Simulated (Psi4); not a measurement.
**C2H5N (N-methylmethanimine) at r2SCAN/aug-cc-pVDZ**

Aim: the vertical electron affinity of C2H5N (N-methylmethanimine) at r2SCAN/aug-cc-pVDZ, from 2 runs. 

The calculation is run with Psi4 1.11.

1 further run of the same task is left out (set aside as unsound or not needed).

**What was measured.**

NIST CCCBDB quotes, for the gas: dipole moment 1.53 D.

The results are compared with them further down.

## Step 1: The structure to begin with

The species is C2H5N (8 atoms), meant as a singlet with charge 0. SMILES: `C=NC`. The coordinates come from a PBE0-D4/def2-TZVP relaxation.

Bond lengths: C1–N2 1.257 Å, N2–C3 1.439 Å, C1–H4 1.100 Å, C1–H5 1.090 Å, C3–H6 1.100 Å, C3–H7 1.093 Å, C3–H8 1.093 Å. Angles: C1–N2–C3 117.9°, N2–C1–H4 123.2°, N2–C1–H5 119.4°, N2–C3–H6 113.7°, N2–C3–H7 109.0°, N2–C3–H8 109.1°, H4–C1–H5 117.3°, H6–C3–H7 109.1°, H6–C3–H8 109.1°, H7–C3–H8 106.7°.

## Step 2: Energy and gradient at r2SCAN/aug-cc-pVDZ

The input, c2h5n.inp:

```
memory 1600 MB

molecule {
  C     -0.710300     0.748600    -0.789300
  N      0.446000     0.313400    -0.558400
  C      0.623700    -0.564000     0.568100
  H     -1.585200     0.492200    -0.173900
  H     -0.872600     1.413800    -1.636900
  H     -0.302900    -0.759200     1.127700
  H      1.036200    -1.514100     0.218000
  H      1.365100    -0.130600     1.244700
  symmetry c1
}

set basis aug-cc-pVDZ
set puream true
set e_convergence 1e-09
set d_convergence 1e-08
set scf_type pk
set dft_radial_points 99
set dft_spherical_points 590

result, w = gradient("r2scan", return_wfn=True)
print_variables()
```

On the command line:

```sh
$ psi4 c2h5n.inp c2h5n.out -n 1
```

c2h5n.out:

```text
[...]
  Running in c1 symmetry.
[...]
  Nuclear repulsion =   72.513254301366899
[...]
  Multiplicity = 1
[...]
  Nalpha       = 12
  Nbeta        = 12
[...]
    Number of basis functions: 114
[...]
   @RKS iter   1:  -133.50077817066173   -2.47031e-01   7.20342e-03 DIIS/ADIIS
[...]
   @RKS iter  12:  -133.87008912324384   -3.95062e-12   2.81227e-09 DIIS
[...]
    Orbital Energies [Eh]
    ---------------------
    Doubly Occupied:
       1A    -14.181453     2A    -10.085209     3A    -10.068354
       4A     -0.895772     5A     -0.682607     6A     -0.552306
       7A     -0.448797     8A     -0.430370     9A     -0.407184
      10A     -0.347943    11A     -0.284792    12A     -0.227269
[...]
  @RKS Final Energy:  -133.87008912324384
   => Energetics <=
    Nuclear Repulsion Energy =             72.5132543013668993
    One-Electron Energy =                -322.8026391269442001
    Two-Electron Energy =                 135.9210833054941361
    DFT Exchange-Correlation Energy =     -19.5017876031606683
    Empirical Dispersion Energy =           0.0000000000000000
    VV10 Nonlocal Energy =                  0.0000000000000000
    Total Energy =                       -133.8700891232438437
[...]
 Multipole Moments:
 ------------------------------------------------------------------------------------
     Multipole            Electronic (a.u.)      Nuclear  (a.u.)        Total (a.u.)
 ------------------------------------------------------------------------------------
 L = 1.  Multiply by 2.5417464519 to convert [e a0] to [Debye]
 Dipole X            :          0.4092956           -0.8654080           -0.4561124
 Dipole Y            :          0.9956935           -1.1317762           -0.1360826
 Dipole Z            :         -1.4647948            1.7868560            0.3220612
 Magnitude           :                                                    0.5747003
[...]
  -Total Gradient:
     Atom            X                  Y                   Z
    ------   -----------------  -----------------  -----------------
       1        0.012547837910    -0.005033711288     0.002876527054
       2       -0.017132902371     0.002707646518     0.001734609600
       3        0.000187099391     0.001281382941    -0.001836702820
       4        0.004645710787     0.001355340705    -0.003266015140
       5        0.000626702653    -0.003017780164     0.003848465744
       6        0.004244496104     0.000847452398    -0.002457857591
       7       -0.001912338014     0.003673236174     0.001526113897
       8       -0.003173794474    -0.001774093388    -0.002488543041
[...]
```

Wall time 2.7 min (1 thread of Intel Xeon Platinum 8259CL at 2.50GHz (Skylake/Cascade Lake), shared host); peak memory 0.69 GiB.

## Step 3: The doublet anion

The input, c2h5n.inp:

```
memory 1.6 GB

molecule geom {
  -1 2
  C
  N 1 r2
  C 2 r3 1 a3
  H 1 r4 2 a4 3 d4
  H 1 r5 4 a5 2 d5
  H 3 r6 2 a6 1 d6
  H 3 r7 6 a7 2 d7
  H 3 r8 7 a8 6 d8

  r2 = 1.256878
  r3 = 1.438892
  a3 = 117.94198
  r4 = 1.099958
  a4 = 123.24716
  d4 = 0.06318
  r5 = 1.089614
  a5 = 117.32523
  d5 = 179.99217
  r6 = 1.099929
  a6 = 113.73349
  d6 = -0.41525
  r7 = 1.093351
  a7 = 109.05786
  d7 = -121.89794
  r8 = 1.093296
  a8 = 106.66623
  d8 = 117.66483
  units angstrom
  symmetry c1
  no_reorient
  no_com
}

set basis aug-cc-pVDZ
set reference uks
set puream true
set e_convergence 1e-09
set d_convergence 1e-08
set scf_type pk
set dft_radial_points 99
set dft_spherical_points 590
set maxiter 200

energy_value, wavefunction = gradient("r2scan", return_wfn=True)
oeprop(wavefunction, "MAYER_INDICES", "MULLIKEN_CHARGES", "WIBERG_LOWDIN_INDICES", title="R2SCAN")
print_variables()
```

On the command line:

```sh
$ psi4 c2h5n.inp c2h5n.out -n 1
```

c2h5n.out (excerpt; [...] marks lines left out):

```text
[...]
  Running in c1 symmetry.
[...]
  Nuclear repulsion =   72.513264818548194
[...]
  Multiplicity = 2
[...]
  Nalpha       = 13
  Nbeta        = 12
[...]
    Number of basis functions: 114
[...]
   @UKS iter   1:  -133.10216322939459    1.51584e-01   9.61533e-03 DIIS/ADIIS
[...]
   @UKS iter  18:  -133.84569790234440   -5.45697e-12   6.31674e-09 DIIS
[...]
   @S^2 Observed:                7.501845483E-01
[...]
  @UKS Final Energy:  -133.84569790234440
   => Energetics <=
    Nuclear Repulsion Energy =             72.5132648185481941
    One-Electron Energy =                -325.8308250896509435
    Two-Electron Energy =                 139.0436672175160311
    DFT Exchange-Correlation Energy =     -19.5718048487576546
    Empirical Dispersion Energy =           0.0000000000000000
    VV10 Nonlocal Energy =                  0.0000000000000000
    Total Energy =                       -133.8456979023443978
[...]
 Multipole Moments:
 ------------------------------------------------------------------------------------
     Multipole            Electronic (a.u.)      Nuclear  (a.u.)        Total (a.u.)
 ------------------------------------------------------------------------------------
 L = 1.  Multiply by 2.5417464519 to convert [e a0] to [Debye]
 Dipole X            :         -0.0149222            0.0013024           -0.0136197
 Dipole Y            :          3.0788177           -2.2840585            0.7947592
 Dipole Z            :          0.6542732           -0.0760120            0.5782612
 Magnitude           :                                                    0.9829617
[...]
  -Total Gradient:
     Atom            X                  Y                   Z
    ------   -----------------  -----------------  -----------------
       1        0.000041916653     0.002391803954     0.013004453185
       2       -0.000045687454    -0.006901326453    -0.017146453018
       3        0.000068148118     0.001679799937     0.001615469436
       4        0.000010114628     0.003922450133     0.003532013780
       5       -0.000009100488    -0.006610514210     0.004669782769
       6       -0.000003695641     0.004038406748     0.002435770084
       7       -0.005000371749     0.000810345543    -0.004038727567
       8        0.004938633661     0.000756261360    -0.004062267617
[...]
  Mulliken Charges: (a.u.)
   Center  Symbol    Alpha    Beta     Spin     Total
       1     C     1.68481  2.72236 -1.03755  1.59283
[...]
```

Run time: 5.5 min. Hardware: 1 thread of Intel Xeon Platinum 8259CL at 2.50GHz (Skylake/Cascade Lake), shared host; peak memory 0.7 GiB.

## Step 4: What came out

Level: r2SCAN/aug-cc-pVDZ.

```
                                         quantity          value
                      singlet C2H5N: total energy  -133.87009 Eh
                     singlet C2H5N: dipole moment         1.46 D
                       singlet C2H5N: HOMO energy       -6.18 eV
                       singlet C2H5N: LUMO energy       -1.24 eV
                     singlet C2H5N: HOMO–LUMO gap        4.95 eV
          singlet C2H5N: largest force on an atom     0.896 eV/Å
                      doublet anion: total energy  -133.84570 Eh
doublet anion: HOMO energy (highest over α and β)        1.68 eV
 doublet anion: LUMO energy (lowest over α and β)        1.96 eV
                              doublet anion: ⟨S²⟩          0.750
          doublet anion: largest force on an atom     0.950 eV/Å
vertical electron affinity (to the doublet anion)      -0.664 eV
```

The anion lies 0.66 eV (15.3 kcal/mol) above the neutral: the electron isn't bound at this level, and such a value depends on the basis. The largest force (singlet C2H5N) is 0.90 eV/Å: the shape isn't a stationary point for this species at this level. At r2SCAN/aug-cc-pVDZ: The measured dipole moment is 1.53 D (NIST CCCBDB); the computed value is 0.07 D (5 %) too low. The HOMO (doublet anion) lies at positive energy, 1.68 eV, as semi-local functionals often give for anions; only total energies tell whether the electron is bound.
